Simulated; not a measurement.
**SiH₂ (singlet): inputs that go wrong at distance Si1–H2 = 2.123 Å**

2 inputs are run for SiH₂ (singlet) as typed; the log has to tell whether the result can be used and what must change.

Method: the settings change from run to run; program: unnamed code, Gaussian basis.

15 further runs of the same task are left out: 2 for a mislabelled method, 8 that didn't finish, 5 set aside as unsound or not needed.

## 1. The geometry

The geometry derives from a PBE0/def2-TZVP stationary point (not a proven minimum). One bond is set to the value named and the two fragments are kept rigid.

3 atoms, charge 0, spin multiplicity 1.

Atoms are counted from 1 here; the program's logs count them from 0.

Bond lengths: Si1–H3 1.526 Å.

## 2. Input 1

in.yaml reads:

```yaml
crystal:
  periodic: [false, false, false]
  atoms:
    - {symbol: Si, position_ang: [0.000000, -0.085474, 0.014294]}
    - {symbol: H, position_ang: [0.000000, 1.399830, -1.502611]}
    - {symbol: H, position_ang: [0.000000, 0.981830, 1.104306]}
basis:
  gaussian: {orbitals: cc-pVDZ}
correlation: {active_space: {window: {electrons: 2, orbitals: 2}, states: [{multiplicity: 1, weights: [1, 1]}], root: 2}}
```

Command:

```bash
dft run in.yaml --threads 1 --pin off --events-out ev --progress --plain --max-ram 2393MiB
```

Log:

```text
Error: the active space averages no state 2, counted from zero
```

It took 0.03 s on 1 thread of Arm Neoverse V1, shared host.

What is wrong: The run was refused. The root asked for lies beyond the states averaged. Fix: average more states or name a lower root.

## 3. Input 2

in.yaml reads:

```yaml
crystal:
  periodic: [false, false, false]
  atoms:
    - {symbol: Si, position_ang: [0.000000, -0.085474, 0.014294]}
    - {symbol: H, position_ang: [0.000000, 1.399830, -1.502611]}
    - {symbol: H, position_ang: [0.000000, 0.981830, 1.104306]}
basis:
  gaussian: {orbitals: "6-31G*"}
magnetization: {spin_polarized: true, initial_magnetization: 6}
correlation: {method: ccsdt_q_b, electrons: valence}
```

Launched as before.

Log, shortened:

```text
Functional definition: HF
  name "HF"
  cite "Fock, Z. Phys. 61, 126 (1930) doi:10.1007/BF01340294"
  parent pbe
[...]
383 factors; integrals over basis functions are off by at most 4.9e-8 eV
[...]
mean field -7877.52741062 eV, -289.4937927604 hartree, gradient 1.5e-6 eV, S^2 12.000011; 0 other end points of the search recorded, 0 dependent functions left out
5 core orbitals not correlated: weight in the atoms' cores, before any rotation towards them, 1.000 or more for the frozen orbitals, at most 0.000 for the correlated occupied ones
reference -7877.52741062 eV, -289.4937927604 hartree; 6, 0 occupied and 12, 18 virtual orbitals, 383 factors
second order -0.37403291 eV of doubles, -0.00000000 eV of singles
cycle   1  -0.47403733 eV  change   -1.0e-1 eV  update   2.5e-2
[...]
cycle  10  -0.51747084 eV  change   -2.6e-7 eV  update   6.5e-8
perturbative correction -0.00001243 eV, -0.0000004568 hartree
Total energy: -7878.04489389 eV, -289.5128099200 hartree
```

It took 1 s on 1 thread of Arm Neoverse V1, shared host.

Diagnosis: The run converged, which proves nothing about the input. Far too many unpaired electrons are asked for. Its energy belongs to the state of multiplicity 7, not to the singlet that was meant. Fix: set initial_magnetization to that of the wanted state.

## 4. Summary

```
input                     level      ended                                               cause    time
    1       CASSCF(2,2)/cc-pVDZ    refused  the root asked for lies beyond the states averaged  0.03 s
    2  CCSDT(Q)/B on UHF/6-31G*  converged       far too many unpaired electrons are asked for     1 s
```

1 refused, 1 converged. The input that converges on a wrong geometry or spin is the dangerous one: no error points at it, so geometry and ⟨S²⟩ have to be checked.
